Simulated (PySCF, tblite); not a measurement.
# 1,1-difluoroethane (C₂H₄F₂): infrared bands, NMR shifts and spin-spin couplings

Aim: predict the infrared bands, NMR shifts and spin-spin couplings of 1,1-difluoroethane (C₂H₄F₂) (`CC(F)F`).

Computed with tblite 0.8.0 and PySCF 2.14.0, with density-fitted response routines of our own, on a single molecule in the gas phase. Atoms count from 0, in the outputs and in this text.

## Step 1: The molecule as given

8 atoms, charge 0, multiplicity 1; geometry from: GFN2-xTB.

Bonds of the start (Å): C0–C1 1.51, C1–F2 1.36, C1–F3 1.36, C0–H4 1.09, C0–H5 1.09, C0–H6 1.09, C1–H7 1.10.

## Step 2: Vibrational analysis with GFN2-xTB

What the job is given:

```
{"job": {"kind": "ir", "xc": "GFN2-xTB", "basis": "xTB"}, "charge": 0, "multiplicity": 1}
C     -0.781347    -0.156860     0.005877
C      0.701733     0.134501     0.063528
F      1.399398    -0.758148    -0.682831
F      0.974613     1.355317    -0.461726
H     -1.116731    -0.112975    -1.027535
H     -0.972028    -1.148254     0.405482
H     -1.318203     0.583421     0.591237
H      1.121622     0.112410     1.081402
```

**Question.** This job is followed by: GIAO PBE0/pcSseg-1 NMR shielding, non-relativistic, gas phase; B3LYP/pcJ-1 indirect spin-spin coupling, non-relativistic, gas phase. Predict these results of the whole session: strongest single infrared mode (GFN2-xTB); zero-point energy (GFN2-xTB); 13C shifts against TMS (PBE0/pcSseg-1); 1H shifts against TMS (PBE0/pcSseg-1, means over atoms taken as alike); 19F shifts against CFCl3 (PBE0/pcSseg-1, means over atoms taken as alike); largest coupling of the table (B3LYP/pcJ-1).

As calculated:

```
                                                                 quantity                     value
                                strongest single infrared mode (GFN2-xTB)     1106 cm⁻¹, 155 km/mol
                                             zero-point energy (GFN2-xTB)             36.6 kcal/mol
                                   13C shifts against TMS (PBE0/pcSseg-1)           121.2, 23.5 ppm
   1H shifts against TMS (PBE0/pcSseg-1, means over atoms taken as alike)            6.25, 1.54 ppm
19F shifts against CFCl3 (PBE0/pcSseg-1, means over atoms taken as alike)                -131.0 ppm
                                 measured, and computed on the same scale     F2 σ 306.0, 302.0 ppm
                              largest coupling of the table (B3LYP/pcJ-1)  1J(C,F) C1–F2, -297.8 Hz
```

All 18 modes are real, so the xTB geometry is a minimum. GFN2-xTB is a fitted tight-binding method: band positions and strengths are rough. Its intensities can rank the bands wrongly. The most deshielded hydrogen is H7 (hydrogen on an sp3 CH bonded to 2 F), at 6.25 ppm: its carbon carries F, hence the downfield position. At PBE0/pcSseg-1: The largest span, 176 ppm, is at F2, F3, where the paramagnetic term is -171 ppm. The one measured 19F shielding is missed by -4.0 ppm (computed less measured, unscaled). Vibration and temperature are missing from the calculation, so part of the miss against the measured shifts is not the functional's. In the run at B3LYP/pcJ-1, the largest coupling of the table is C1–F2 (mean over like pairs), -297.8 Hz, of which the Fermi-contact term gives -300.4 Hz. Density functionals describe couplings to fluorine poorly, F–F couplings above all, so those rows are rough. The 5 measured couplings differ from the computed sizes by 15.1 Hz on average; vibrational averaging and surroundings are not included.

**Sources of the measured values.**

M. E. Harding, PhD thesis, Mainz 2008 (Harding, Lenhart, Auer, Gauss, JCP 2008, 128, 244111) reports, for the gas: 19F shielding of F2, F3 306 ppm.

Wall-clock times with 8 atoms in the input, where recorded: PBE0/pcSseg-1 NMR shielding, 4.2 s; B3LYP/pcJ-1 indirect spin-spin coupling, 13 s. They ran on one thread (processor not recorded). This isn't a like-for-like benchmark.
